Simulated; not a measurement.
# C2H4F2O: single points with varied inputs, part 2 of 2

Gaussian basis; the settings change from run to run.

## (6) revPBE0/def2-TZVPP

Options: charge -1, multiplicity 2.

in.yaml

```yaml
crystal:
  periodic: [false, false, false]
  atoms:
    - {symbol: C, position_ang: [-0.975629, -0.148742, -0.310350]}
    - {symbol: C, position_ang: [0.468113, 0.131191, -0.025455]}
    - {symbol: O, position_ang: [0.814298, -0.288840, 1.214424]}
    - {symbol: F, position_ang: [1.266979, -0.466453, -0.958323]}
    - {symbol: F, position_ang: [0.734091, 1.464598, -0.155414]}
    - {symbol: H, position_ang: [-1.595076, 0.370845, 0.419132]}
    - {symbol: H, position_ang: [-1.155993, -1.220514, -0.242506]}
    - {symbol: H, position_ang: [-1.216370, 0.201590, -1.312702]}
    - {symbol: H, position_ang: [1.747988, -0.089876, 1.354095]}
basis:
  gaussian: {orbitals: def2-TZVPP}
total_charge: -1
magnetization: {spin_polarized: true, initial_magnetization: 1}
hamiltonian: {xc: {name: revPBE0}}
output: {forces: true}
```

On the command line:

```bash
> dft run in.yaml --threads 2 --pin off --events-out ev --progress --plain --max-ram 4352MiB
```

What it wrote:

```text
Functional definition: revPBE0
  name "revPBE0"
  cite "Zhang & Yang, Phys. Rev. Lett. 80, 890 (1998) doi:10.1103/PhysRevLett.80.890"
  cite "Adamo & Barone, J. Chem. Phys. 110, 6158 (1999) doi:10.1063/1.478522"
  cite "Perdew, Burke & Ernzerhof, Phys. Rev. Lett. 77, 3865 (1996) doi:10.1103/PhysRevLett.77.3865"
  parameter a = 0.25
  parameter kappa = 1.245
  parameter beta = 0.06672455060314922
  exchange = (1 - a)*pbe_x(kappa = kappa, mu = beta*pi^2/3) + a*exact_x
  correlation = pbe_c(beta = beta)
1059 factors; their error is unknown
mean field evaluation 1: about -9611.5290 eV, gradient 3.7e1 eV
mean field evaluation 2: about -9608.0226 eV, gradient 4.7e1 eV
mean field evaluation 4: about -9617.5204 eV, gradient 2.9e0 eV
mean field evaluation 8: about -9617.5621 eV, gradient 1.6e-1 eV
mean field evaluation 16: about -9617.5803 eV, gradient 6.3e-3 eV
mean field evaluation 32: about -9617.3297 eV, gradient 1.7e0 eV
mean field -9617.58029219 eV, -353.4395567080 hartree, gradient 6.7e-5 eV, S^2 0.750793; 5 other end points of the search recorded, 0 dependent functions left out
the calculation of the forces begins
reference -9617.58032728 eV, -353.4395579974 hartree; 22, 21 occupied and 189, 190 virtual orbitals, 1059 factors
Total energy: -9617.58032728 eV, -353.4395579974 hartree
Atom 0 at    -0.975629    -0.148742    -0.310350 Å, force     0.016039    -0.020254     0.060062 eV/Å
Atom 1 at     0.468113     0.131191    -0.025455 Å, force     0.152659    -0.586285     1.510035 eV/Å
Atom 2 at     0.814298    -0.288840     1.214424 Å, force    -2.375572    -0.359172    -0.709607 eV/Å
Atom 3 at     1.266979    -0.466453    -0.958323 Å, force     0.180807    -0.159265    -0.698376 eV/Å
Atom 4 at     0.734091     1.464598    -0.155414 Å, force    -0.039593     0.640942    -0.365594 eV/Å
Atom 5 at    -1.595076     0.370845     0.419132 Å, force    -0.092840     0.095634     0.124492 eV/Å
Atom 6 at    -1.155993    -1.220514    -0.242506 Å, force    -0.016217    -0.181497     0.009340 eV/Å
Atom 7 at    -1.216370     0.201590    -1.312702 Å, force    -0.313018     0.173681    -0.625436 eV/Å
Atom 8 at     1.747988    -0.089876     1.354095 Å, force     2.487735     0.396216     0.695085 eV/Å
Dipole moment:    -0.327862     0.127618    -0.523797 e Å
```

Run time: 14 s. Hardware: 2 threads of Arm Neoverse V1, shared host; peak memory 0.54 GiB.

Largest force 2.613 eV/Å, ⟨S²⟩ 0.751.

## (7) BHLYP/cc-pVTZ-DK

Set apart from the defaults: multiplicity 3, a grid of angular degree 11.

in.yaml, as its differences from that of step 6:

```diff
@@ -13,6 +13,5 @@
 basis:
-  gaussian: {orbitals: def2-TZVPP}
-total_charge: -1
-magnetization: {spin_polarized: true, initial_magnetization: 1}
-hamiltonian: {xc: {name: revPBE0}}
+  gaussian: {orbitals: cc-pVTZ-DK, final_grid: {core_spheres: 5, valence_spheres: 4, degree: 11}}
+magnetization: {spin_polarized: true, initial_magnetization: 2}
+hamiltonian: {xc: {name: BHLYP}}
 output: {forces: true}
```

The command is unchanged.

What it wrote:

```text
Functional definition: BHLYP
  name "BHLYP"
  cite "Becke, J. Chem. Phys. 98, 1372 (1993) doi:10.1063/1.464304"
  cite "Becke, Phys. Rev. A 38, 3098 (1988) doi:10.1103/PhysRevA.38.3098"
  cite "Lee, Yang & Parr, Phys. Rev. B 37, 785 (1988) doi:10.1103/PhysRevB.37.785"
  parameter a = 0.5
  exchange = (1 - a)*b88_x + a*exact_x
  correlation = lyp_c
1169 factors; their error is unknown
mean field evaluation 1: about -9612.2880 eV, gradient 3.3e1 eV
mean field evaluation 2: about -9613.8329 eV, gradient 3.0e1 eV
mean field evaluation 4: about -9618.1043 eV, gradient 2.9e0 eV
mean field evaluation 8: about -9618.2553 eV, gradient 7.7e-1 eV
mean field evaluation 16: about -9618.2751 eV, gradient 9.1e-4 eV
mean field -9618.27505079 eV, -353.4650886157 hartree, gradient 8.4e-5 eV, S^2 2.004831; 0 other end points of the search recorded, 0 dependent functions left out
the calculation of the forces begins
reference -9618.27513381 eV, -353.4650916666 hartree; 22, 20 occupied and 184, 186 virtual orbitals, 1169 factors
Total energy: -9618.27513381 eV, -353.4650916666 hartree
Relativity: scalar
Atom 0 at    -0.975629    -0.148742    -0.310350 Å, force    -0.033521     0.023117    -0.078117 eV/Å
Atom 1 at     0.468113     0.131191    -0.025455 Å, force    -1.108596     1.825673    -5.127345 eV/Å
Atom 2 at     0.814298    -0.288840     1.214424 Å, force    -6.778501    -2.004724     0.337761 eV/Å
Atom 3 at     1.266979    -0.466453    -0.958323 Å, force    -0.804448     0.107409     1.662205 eV/Å
Atom 4 at     0.734091     1.464598    -0.155414 Å, force    -0.352999    -1.526525     0.983667 eV/Å
Atom 5 at    -1.595076     0.370845     0.419132 Å, force     0.209903    -0.166828    -0.127078 eV/Å
Atom 6 at    -1.155993    -1.220514    -0.242506 Å, force     0.086836     0.277093     0.057765 eV/Å
Atom 7 at    -1.216370     0.201590    -1.312702 Å, force     0.016040    -0.047785     0.125709 eV/Å
Atom 8 at     1.747988    -0.089876     1.354095 Å, force     8.765286     1.512570     2.165433 eV/Å
Dipole moment:    -1.062103    -0.144726    -0.355867 e Å
```

Run time: 6.5 s. Hardware: 2 threads of Arm Neoverse V1, shared host; peak memory 0.52 GiB.

Largest force 9.155 eV/Å, dipole 5.42 D, ⟨S²⟩ 2.005.

## (8) B3LYP5/ANO-RCC-VTZP

in.yaml, as its differences from that of step 7:

```diff
@@ -13,5 +13,3 @@
 basis:
-  gaussian: {orbitals: cc-pVTZ-DK, final_grid: {core_spheres: 5, valence_spheres: 4, degree: 11}}
-magnetization: {spin_polarized: true, initial_magnetization: 2}
-hamiltonian: {xc: {name: BHLYP}}
-output: {forces: true}
+  gaussian: {orbitals: ANO-RCC-VTZP}
+hamiltonian: {xc: {name: B3LYP5}}
```

Same command.

What it wrote:

```text
Functional definition: B3LYP5
  name "B3LYP5"
  cite "Stephens, Devlin, Chabalowski & Frisch, J. Phys. Chem. 98, 11623 (1994) doi:10.1021/j100096a001"
  cite "Becke, Phys. Rev. A 38, 3098 (1988) doi:10.1103/PhysRevA.38.3098"
  cite "Lee, Yang & Parr, Phys. Rev. B 37, 785 (1988) doi:10.1103/PhysRevB.37.785"
  cite "Vosko, Wilk & Nusair, Can. J. Phys. 58, 1200 (1980) doi:10.1139/p80-159"
  parameter a0 = 0.2
  parameter ax = 0.72
  parameter ac = 0.81
  exchange = (1 - a0 - ax)*slater_x + ax*b88_x + a0*exact_x
  correlation = (1 - ac)*vwn5_c + ac*lyp_c
1304 factors; their error is unknown
mean field evaluation 1: about -9620.1300 eV, gradient 6.8e1 eV
mean field evaluation 2: about -9614.3297 eV, gradient 8.8e1 eV
mean field evaluation 4: about -9628.0547 eV, gradient 3.3e0 eV
mean field evaluation 8: about -9628.0782 eV, gradient 2.7e-2 eV
mean field evaluation 16: about -9628.0876 eV, gradient 6.8e-5 eV
mean field -9628.08761092 eV, -353.8256935491 hartree, gradient 6.8e-5 eV, S^2 0.000000; 0 other end points of the search recorded, 0 dependent functions left out
reference -9628.08790181 eV, -353.8257042391 hartree; 21, 21 occupied and 185, 185 virtual orbitals, 1304 factors
Total energy: -9628.08790181 eV, -353.8257042391 hartree
Relativity: scalar
```

Run time: 7.5 s. Hardware: 2 threads of Arm Neoverse V1, shared host; peak memory 0.42 GiB.

## (9) B2PLYP/ANO-RCC-VTZP

Set apart from the defaults: atoms shaken by 0.03 Å.

in.yaml

```yaml
crystal:
  periodic: [false, false, false]
  atoms:
    - {symbol: C, position_ang: [-0.954229, -0.151703, -0.381633]}
    - {symbol: C, position_ang: [0.477192, 0.116400, -0.017935]}
    - {symbol: O, position_ang: [0.843208, -0.305004, 1.191105]}
    - {symbol: F, position_ang: [1.215514, -0.440649, -0.937809]}
    - {symbol: F, position_ang: [0.762810, 1.439373, -0.160548]}
    - {symbol: H, position_ang: [-1.574817, 0.372687, 0.436909]}
    - {symbol: H, position_ang: [-1.153866, -1.196396, -0.249770]}
    - {symbol: H, position_ang: [-1.246097, 0.218713, -1.264188]}
    - {symbol: H, position_ang: [1.747112, -0.057750, 1.365222]}
basis:
  gaussian: {orbitals: ANO-RCC-VTZP}
hamiltonian: {xc: {name: B2PLYP}}
```

Launched as before.

What it wrote:

```text
Functional definition: B2PLYP
  name "B2PLYP"
  cite "Grimme, J. Chem. Phys. 124, 034108 (2006) doi:10.1063/1.2148954"
  cite "Becke, Phys. Rev. A 38, 3098 (1988) doi:10.1103/PhysRevA.38.3098"
  cite "Lee, Yang & Parr, Phys. Rev. B 37, 785 (1988) doi:10.1103/PhysRevB.37.785"
  parameter a = 0.53
  parameter c = 0.27
  exchange = (1 - a)*b88_x + a*exact_x
  correlation = (1 - c)*lyp_c + c*(mp2_os + mp2_ss)
1213 factors; integrals over basis functions are off by at most 1.1e-3 eV
mean field evaluation 1: about -9610.6429 eV, gradient 5.6e1 eV
mean field evaluation 2: about -9611.0689 eV, gradient 5.7e1 eV
mean field evaluation 4: about -9616.2822 eV, gradient 4.3e0 eV
mean field evaluation 8: about -9616.3346 eV, gradient 3.7e-1 eV
mean field evaluation 16: about -9616.3348 eV, gradient 9.7e-5 eV
mean field -9616.33478807 eV, -353.3937852757 hartree, gradient 5.9e-6 eV, S^2 0.000000; 0 other end points of the search recorded, 0 dependent functions left out
5 core orbitals not correlated: weight in the atoms' cores, before any rotation towards them, 1.000 or more for the frozen orbitals, at most 0.000 for the correlated occupied ones
reference -9616.33496565 eV, -353.3937918017 hartree; 16, 16 occupied and 185, 185 virtual orbitals, 1213 factors
second order -34.86754700 eV of doubles, -0.00000000 eV of singles
Total energy: -9625.74920334 eV, -353.7397586556 hartree
Relativity: scalar
```

Wall time 16 s (2 threads of Arm Neoverse V1, shared host); peak memory 0.53 GiB.

## (10) B2GP-PLYP/def2-mTZVP

Options: unrestricted orbitals, finite nuclei, high accuracy, the search for lower states set to full.

in.yaml

```yaml
crystal:
  periodic: [false, false, false]
  atoms:
    - {symbol: C, position_ang: [-0.975629, -0.148742, -0.310350]}
    - {symbol: C, position_ang: [0.468113, 0.131191, -0.025455]}
    - {symbol: O, position_ang: [0.814298, -0.288840, 1.214424]}
    - {symbol: F, position_ang: [1.266979, -0.466453, -0.958323]}
    - {symbol: F, position_ang: [0.734091, 1.464598, -0.155414]}
    - {symbol: H, position_ang: [-1.595076, 0.370845, 0.419132]}
    - {symbol: H, position_ang: [-1.155993, -1.220514, -0.242506]}
    - {symbol: H, position_ang: [-1.216370, 0.201590, -1.312702]}
    - {symbol: H, position_ang: [1.747988, -0.089876, 1.354095]}
basis:
  gaussian: {orbitals: def2-mTZVP, nuclear_model: gaussian}
magnetization: {spin_polarized: true, initial_magnetization: 0}
hamiltonian: {xc: {name: B2GP-PLYP}}
accuracy: high
scf: {lower_state_search: full}
```

Same command.

What it wrote:

```text
Functional definition: B2GP-PLYP
  name "B2GP-PLYP"
  cite "Karton, Tarnopolsky, Lamère, Schatz & Martin, J. Phys. Chem. A 112, 12868 (2008) doi:10.1021/jp801805p"
  cite "Becke, Phys. Rev. A 38, 3098 (1988) doi:10.1103/PhysRevA.38.3098"
  cite "Lee, Yang & Parr, Phys. Rev. B 37, 785 (1988) doi:10.1103/PhysRevB.37.785"
  parameter a = 0.65
  parameter c = 0.36
  exchange = (1 - a)*b88_x + a*exact_x
  correlation = (1 - c)*lyp_c + c*(mp2_os + mp2_ss)
2310 factors; integrals over basis functions are off by at most 3.9e-9 eV
mean field evaluation 1: about -9600.0385 eV, gradient 3.6e1 eV
mean field evaluation 2: about -9600.1016 eV, gradient 3.7e1 eV
mean field evaluation 4: about -9604.5693 eV, gradient 2.5e0 eV
mean field evaluation 8: about -9604.5988 eV, gradient 1.1e-1 eV
mean field evaluation 16: about -9604.5988 eV, gradient 2.0e-5 eV
mean field -9604.59884552 eV, -352.9624973418 hartree, gradient 6.1e-8 eV, S^2 0.000000; 0 other end points of the search recorded, 0 dependent functions left out
5 core orbitals not correlated: weight in the atoms' cores, before any rotation towards them, 1.000 or more for the frozen orbitals, at most 0.000 for the correlated occupied ones
reference -9604.59886291 eV, -352.9624979809 hartree; 16, 16 occupied and 91, 91 virtual orbitals, 2310 factors
second order -26.77865876 eV of doubles, -0.00000000 eV of singles
Total energy: -9614.23918006 eV, -353.3167731018 hartree
```

Wall time 12 s (2 threads of Arm Neoverse V1, shared host); peak memory 0.57 GiB.

⟨S²⟩ 0.000.

## (11) The runs in one table

```csv
level,charge,multiplicity,geometry,functions,energy (eV),time
B97/cc-pVTZ,0,1,scaled,206,-9618.770,37 s
RPBE/6-31++G**,1,2,relaxed,119,-9608.474,11 s
wPBEh/def2-TZVPD,0,1,shaken,230,-9591.976,8.5 s
HSE06/aug-pcseg-2,0,1,relaxed,322,-9614.474,12 s
revPBE0/def2-TZVPP,-1,2,relaxed,211,-9617.580,14 s
BHLYP/cc-pVTZ-DK,0,3,relaxed,206,-9618.275,6.5 s
B3LYP5/ANO-RCC-VTZP,0,1,relaxed,206,-9628.088,7.5 s
B2PLYP/ANO-RCC-VTZP,0,1,shaken,206,-9625.749,16 s
B2GP-PLYP/def2-mTZVP,0,1,relaxed,112,-9614.239,12 s
```

## (12) Summary of results

What follows sums up all 2 parts.

| quantity | value |
| --- | --- |
| runs | 9 |
| quickest | BHLYP/cc-pVTZ-DK, 6.5 s |
| slowest | B97/cc-pVTZ, 37 s |
| spread of total energies, same state and geometry | 13.8 eV |

B97/cc-pVTZ took 6 times as long as BHLYP/cc-pVTZ-DK. The jobs differ in tasks and options as well as level. The totals spread over 14 eV; they can't be compared across methods or bases. At the PBE0-D4/def2-TZVP geometry and in the same state, runs without warnings or point charges leave forces up to 0.13 eV/Å (HSE06/aug-pcseg-2), against 111.8 eV/Å where the atoms were moved.
